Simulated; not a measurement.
In plane-wave PAW PBEsol, Re in the hcp (Mg type) structure (P6_3/mmc) relaxes to a = 2.751 Å, c = 4.442 Å. Re has 12 nearest neighbours from 2.73 Å (anticuboctahedral).

Electronic character: metallic (no gap).

Measured, for comparison: V (Å³/atom) 14.62 [static lattice; 0 K; as given in K. Lejaeghere, V. Van Speybroeck, G. Van Oost et al., Critical reviews in solid state and materials sciences (2013), arXiv:1204.2733] against 14.56. The calculation is for a static lattice.

The PBEsol relaxation kept the symmetry of its start. The run is not spin-polarised. Axis ratios of metals converge slowly with the k-mesh, so a and c are less sure than the volume. Spin–orbit coupling is left out wherever it is not named.

Potentials: the later of the program's two PAW sets.
